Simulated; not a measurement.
# PH₂+ (triplet): trial inputs and their diagnosis

2 inputs are run for PH₂+ (triplet) as typed; the log has to tell whether the result can be used and what must change.

Method: the settings change from run to run; program: unnamed code, Gaussian basis.

15 further runs of the same task are left out: 6 that didn't finish, 9 set aside as unsound or not needed. Runs told in other sessions of the task aren't counted.

## Step 1: What is computed

The geometry is a PBE0/def2-TZVP stationary point (not a proven minimum).

3 atoms, charge 1, spin multiplicity 3.

Atoms are counted from 1 here; the program's logs count them from 0.

Bond lengths: P1–H2 1.416 Å, P1–H3 1.416 Å. Angles: H2–P1–H3 122.2°.

## Step 2: Attempt 1

in.yaml

```yaml
crystal:
  periodic: [false, false, false]
  atoms:
    - {symbol: P, position_ang: [0.000000, -0.041813, 0.000000]}
    - {symbol: H, position_ang: [0.000000, 0.642452, -1.239718]}
    - {symbol: H, position_ang: [0.000000, 0.642452, 1.239718]}
basis:
  gaussian: {orbitals: 6-31G}
total_charge: 1
magnetization: {spin_polarized: true, initial_magnetization: 8}
correlation: {method: ccsd, electrons: outside_noble_gas}
```

Launch:

```console
dft run in.yaml --threads 1 --pin off --events-out ev --progress --plain --max-ram 2393MiB
```

What it wrote:

```text
Functional definition: HF
  name "HF"
  cite "Fock, Z. Phys. 61, 126 (1930) doi:10.1007/BF01340294"
  parent pbe
  exchange = exact_x
  correlation = 0
204 factors; integrals over basis functions are off by at most 2.5e-4 eV
mean field evaluation 1: about -9122.2149 eV, gradient 9.3e0 eV
mean field evaluation 2: about -9122.3122 eV, gradient 9.4e0 eV
mean field evaluation 4: about -9123.0984 eV, gradient 1.7e-1 eV
mean field evaluation 8: about -9123.1025 eV, gradient 8.7e-6 eV
mean field evaluation 16: about -9122.9769 eV, gradient 5.0e-2 eV
mean field evaluation 32: about -9123.0669 eV, gradient 2.2e-5 eV
mean field evaluation 64: about -9123.1024 eV, gradient 2.1e-2 eV
mean field evaluation 96: about -9123.0640 eV, gradient 5.5e-1 eV
mean field evaluation 128: about -9123.0669 eV, gradient 3.0e-2 eV
mean field evaluation 160: about -9123.0888 eV, gradient 9.5e-2 eV
mean field evaluation 192: about -9122.2542 eV, gradient 4.3e-6 eV
mean field evaluation 224: about -9122.9963 eV, gradient 9.4e-5 eV
mean field evaluation 256: about -9122.2136 eV, gradient 3.7e-2 eV
mean field evaluation 288: about -9121.9347 eV, gradient 4.0e-2 eV
mean field evaluation 320: about -9123.0614 eV, gradient 1.9e-1 eV
mean field evaluation 352: about -9122.2087 eV, gradient 1.8e-1 eV
mean field evaluation 384: about -9121.9347 eV, gradient 1.7e-3 eV
mean field evaluation 416: about -9123.0993 eV, gradient 1.2e0 eV
mean field evaluation 448: about -9122.2461 eV, gradient 8.5e-5 eV
mean field evaluation 480: about -9121.9347 eV, gradient 1.6e-4 eV
mean field evaluation 512: about -9123.1025 eV, gradient 7.6e-3 eV
mean field evaluation 544: about -9122.2136 eV, gradient 7.6e-3 eV
mean field evaluation 576: about -9121.8170 eV, gradient 4.7e-2 eV
mean field evaluation 608: about -9122.9963 eV, gradient 8.8e-4 eV
mean field evaluation 640: about -9122.1063 eV, gradient 1.3e0 eV
mean field evaluation 672: about -9121.9347 eV, gradient 3.6e-3 eV
mean field evaluation 704: about -9123.1025 eV, gradient 2.4e-2 eV
mean field evaluation 736: about -9122.2461 eV, gradient 1.8e-4 eV
mean field evaluation 768: about -9121.8233 eV, gradient 6.0e-4 eV
mean field evaluation 800: about -9122.9943 eV, gradient 9.1e-2 eV
mean field evaluation 832: about -9121.9347 eV, gradient 4.3e-4 eV
mean field evaluation 864: about -9121.6978 eV, gradient 1.0e-3 eV
a density is far from that of the atoms, so the factors are made again for it
231 factors; integrals over basis functions are off by at most 2.0e-5 eV
mean field evaluation 896: about -9123.1049 eV, gradient 2.9e-6 eV
mean field evaluation 928: about -9123.0694 eV, gradient 2.0e-5 eV
mean field evaluation 960: about -9123.1048 eV, gradient 2.1e-2 eV
mean field evaluation 992: about -9122.9477 eV, gradient 1.5e0 eV
mean field evaluation 1024: about -9123.0694 eV, gradient 4.8e-4 eV
mean field evaluation 1056: about -9123.0348 eV, gradient 7.0e-1 eV
mean field evaluation 1088: about -9123.1041 eV, gradient 1.2e-1 eV
mean field evaluation 1120: about -9123.0694 eV, gradient 1.3e-4 eV
mean field evaluation 1152: about -9122.0732 eV, gradient 1.0e-1 eV
mean field evaluation 1184: about -9121.8247 eV, gradient 7.3e-4 eV
mean field evaluation 1216: about -9122.9987 eV, gradient 2.9e-2 eV
mean field evaluation 1248: about -9122.0735 eV, gradient 9.6e-3 eV
mean field evaluation 1280: about -9121.7127 eV, gradient 2.4e0 eV
mean field evaluation 1312: about -9122.9987 eV, gradient 1.2e-3 eV
mean field evaluation 1344: about -9122.0735 eV, gradient 9.0e-4 eV
mean field evaluation 1376: about -9121.7743 eV, gradient 4.4e-2 eV
mean field evaluation 1408: about -9122.2535 eV, gradient 3.8e-1 eV
mean field evaluation 1440: about -9121.9966 eV, gradient 1.2e0 eV
mean field evaluation 1472: about -9121.7743 eV, gradient 2.8e-4 eV
mean field evaluation 1504: about -9123.0696 eV, gradient 2.1e-2 eV
mean field evaluation 1536: about -9121.8247 eV, gradient 3.2e-2 eV
mean field evaluation 1568: about -9121.7743 eV, gradient 7.2e-4 eV
mean field evaluation 1600: about -9122.0907 eV, gradient 4.2e-1 eV
mean field evaluation 1632: about -9121.9743 eV, gradient 1.3e0 eV
mean field evaluation 1664: about -9123.1048 eV, gradient 3.5e-2 eV
mean field evaluation 1696: about -9122.2148 eV, gradient 1.1e-2 eV
mean field evaluation 1728: about -9121.8084 eV, gradient 1.4e-1 eV
mean field evaluation 1760: about -9121.8189 eV, gradient 1.7e-1 eV
mean field -9123.10489988 eV, -335.2679212079 hartree, gradient 2.9e-6 eV, S^2 20.000002; 33 other end points of the search recorded, 0 dependent functions left out
determinant -9123.10489988 eV, -335.2679212079 hartree, with singles and doubles -9123.16018877 eV, -335.2699530374 hartree
determinant -9123.06936211 eV, -335.2666152192 hartree, with singles and doubles -9123.12344666 eV, -335.2686027897 hartree
determinant -9122.99874329 eV, -335.2640200254 hartree, with singles and doubles -9123.04939526 eV, -335.2658814509 hartree
determinant -9122.25527373 eV, -335.2366980229 hartree, with singles and doubles -9122.30297976 eV, -335.2384511871 hartree
determinant -9122.24716982 eV, -335.2364002097 hartree, with singles and doubles -9122.28972903 eV, -335.2379642319 hartree
determinant -9122.21473177 eV, -335.2352081333 hartree, with singles and doubles -9122.25765452 eV, -335.2367855154 hartree
determinant -9122.07354204 eV, -335.2300195065 hartree, with singles and doubles -9122.11680631 eV, -335.2316094389 hartree
determinant -9122.00058242 eV, -335.2273382898 hartree, with singles and doubles -9122.03910384 eV, -335.2287539261 hartree
determinant -9121.93610780 eV, -335.2249688912 hartree, with singles and doubles -9121.97906084 eV, -335.2265473864 hartree
determinant -9121.82471563 eV, -335.2208753045 hartree, with singles and doubles -9121.87025875 eV, -335.2225489835 hartree
determinant -9121.77428720 eV, -335.2190220939 hartree, with singles and doubles -9121.81426239 eV, -335.2204911552 hartree
determinant -9121.69931864 eV, -335.2162670501 hartree, with singles and doubles -9121.74073262 eV, -335.2177889860 hartree
determinant -9123.10489988 eV, -335.2679212079 hartree, with singles and doubles -9123.16503127 eV, -335.2701309958 hartree
determinant -9123.06936211 eV, -335.2666152192 hartree, with singles and doubles -9123.12874297 eV, -335.2687974253 hartree
determinant -9122.99874329 eV, -335.2640200254 hartree, with singles and doubles -9123.05514239 eV, -335.2660926541 hartree
reference -9123.10489988 eV, -335.2679212079 hartree; 12, 4 occupied and 5, 13 virtual orbitals, 231 factors
second order -0.04466190 eV of doubles, -0.00000000 eV of singles
cycle   1  -0.06013052 eV  change    8.7e-7 eV  update   4.2e-6
Total energy: -9123.16503040 eV, -335.2701309639 hartree
```

It took 2.5 s on 1 thread of Arm Neoverse V1, shared host.

**Diagnosis.** The run converged, which proves nothing about the input. Far too many unpaired electrons are asked for. Its energy belongs to the state of multiplicity 9, not to the triplet that was meant. Cure: set initial_magnetization to that of the wanted state.

## Step 3: Attempt 2

in.yaml

```yaml
crystal:
  periodic: [false, false, false]
  atoms:
    - {symbol: P, position_ang: [0.000000, -0.041813, 0.000000]}
    - {symbol: H, position_ang: [0.000000, 0.642452, -1.239718]}
    - {symbol: H, position_ang: [0.000000, 0.642452, 1.239718]}
basis:
  gaussian: {orbitals: def2-mTZVP, fitting: {mean_field: def2-universal-jkfit}}
total_charge: 1
correlation: {method: sc_nevpt2, electrons: valence, active_space: {window: {electrons: 4, orbitals: 4}}}
accuracy: high
magnetization: {spin_polarized: true, initial_magnetization: 2}
```

Same command.

What it wrote:

```text
Error: invalid value for `correlation.active_space`: it starts from restricted Hartree–Fock orbitals; set hamiltonian.xc: hf without magnetization.spin_polarized
```

It took 0.03 s on 1 thread of Arm Neoverse V1, shared host.

Diagnosis: The run was refused. An active space is asked on unrestricted orbitals. To mend it, drop spin_polarized: true.

## Step 4: Summary

```
attempt                   level      ended                                              cause    time
      1       CCSD on UHF/6-31G  converged      far too many unpaired electrons are asked for   2.5 s
      2  NEVPT2(4,4)/def2-mTZVP    refused  an active space is asked on unrestricted orbitals  0.03 s
```

1 converged, 1 refused. The input that converges on a wrong geometry or spin is the dangerous one: no error points at it, so geometry and ⟨S²⟩ have to be checked.
